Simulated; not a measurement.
IrO₂ (rutile, space group No. 136), the unnamed program at the LDA level (PAW), all energies at zero smearing, with the estimated change up to a 700 eV cutoff added, with one set of potentials and settings (totals compare only within such a set). Cell of 6 atoms (2 Ir, 4 O): -25545.550 eV.

```json
[
 {"element": "Ir", "reference phase": "Fm-3m, 1 atoms in the cell", "E (eV/atom)": "-11664.5569"},
 {"element": "O", "reference phase": "C2/m, 4 atoms in the cell, spin-polarised", "E (eV/atom)": "-552.6597"}
]
```

Formation energy per atom, worked out: (-25545.550 − 2×(-11664.5569) − 4×(-552.6597))/6 = -0.966 eV/atom (-93 kJ per mol of atoms), at 0 K, without zero-point energy or fitted corrections.

Measured, for comparison: ΔH_f (eV/atom) -0.84 [room temperature; 298 K; sources disagree; as given in arXiv:1811.08952] against -0.97. The calculation is for a static lattice.

Space group P4_2/mnm (rutile). The cell was relaxed with LDA under the symmetry of its start. No spin polarisation was allowed. The references are the lowest solids computed at this level, not always the standard phases (solids in place of the gases). Spin–orbit coupling is left out wherever it is not named.

Potentials: the earlier of the program's two PAW sets. The files were generated under PBE; for other functionals the program regenerates the frozen cores, and for LDA and PBEsol the local potential too.
